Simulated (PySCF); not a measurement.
How good is the calculation?

Geometry:
| atom | x (Å) | y (Å) | z (Å) |
| --- | --- | --- | --- |
| C1 | -0.357 | 1.301 | 0.379 |
| N2 | -0.137 | -0.122 | 0.522 |
| C3 | 1.266 | -0.453 | 0.395 |
| C4 | -0.943 | -0.877 | -0.414 |
| H5 | -0.065 | 1.679 | -0.614 |
| H6 | 0.221 | 1.829 | 1.136 |
| H7 | -1.413 | 1.516 | 0.535 |
| H8 | 1.676 | -0.199 | -0.596 |
| H9 | 1.398 | -1.522 | 0.561 |
| H10 | 1.830 | 0.088 | 1.153 |
| H11 | -0.695 | -0.655 | -1.465 |
| H12 | -0.791 | -1.941 | -0.239 |
| H13 | -1.994 | -0.644 | -0.248 |

The experiment to reproduce: δ ¹³C C1/C3/C4 47.6 ppm (measured; unspecified (compiled from literature); RSC Adv. 2025, Origin of 13C NMR chemical shifts elucidated based on molecular orbital theory (ESI)).
δ ¹³C C1/C3/C4 47.6; δ ¹H H5/H6/H7/H8/H9/H10/H11/H12/H13 2.22 ppm (measured; solution, not stated per compound (mostly CDCl3 or CCl4); Pretsch, Buehlmann, Badertscher, Structure Determination of Organic Compounds, 4th ed. (2009)).

[PySCF: structure optimised with GFN2-xTB; NMR shieldings at PBE0/pcSseg-1/GIAO; relativity neglected; rapidly exchanging positions averaged; no solvent; single conformer]

Task: What does the calculation give, and how does it compare?

Result: 
Reference values: measured (unspecified (compiled from literature); RSC Adv. 2025, Origin of 13C NMR chemical shifts elucidated based on molecular orbital theory (ESI)).
| atoms | quantity | reference | computed | computed, scaled |
| --- | --- | --- | --- | --- |
| C1/C3/C4 | δ ¹³C | 47.6 | 48.9 | 45.7 |

Reference values: measured (solution, not stated per compound (mostly CDCl3 or CCl4); Pretsch, Buehlmann, Badertscher, Structure Determination of Organic Compounds, 4th ed. (2009)).
```json
{"atoms": "C1/C3/C4", "quantity": "δ ¹³C", "reference": "47.6", "computed": "48.9", "computed, scaled": "45.7"}
{"atoms": "H5/H6/H7/H8/H9/H10/H11/H12/H13", "quantity": "δ ¹H", "reference": "2.22", "computed": "2.13", "computed, scaled": "2.11"}
```

Computed shifts are σ(ref) − σ with the named reference compound (TMS for H and C) calculated as an isolated molecule at the same level. The measured values may be among those fitted. Empirical linear scaling, fitted to shifts measured mostly in CDCl3 for H and C (δ vs TMS): ¹³C (scatter 2.1 ppm rms, 2.3 ppm with the 2 outliers that the fit left out); ¹H (scatter 0.16 ppm rms, 0.17 ppm with the 2 outliers that the fit left out). Occasional misses reach two or three times the rms, and more in compound classes unlike the fitted ones.

Task: How far are the unscaled ¹³C shifts from the references?

Result: Mean signed difference +1.30 ppm, mean absolute 1.30 ppm over 2 comparisons; the largest is +1.3 ppm at C1/C3/C4 (methyl carbon bonded to N).

Time and hardware: the PBE0/pcSseg-1 NMR shielding run behind this (13 atoms in its input) took 15 s of wall time on one thread of Intel Xeon at 2.3 GHz, with a peak memory of 0.57 GiB. The host was shared with other jobs.
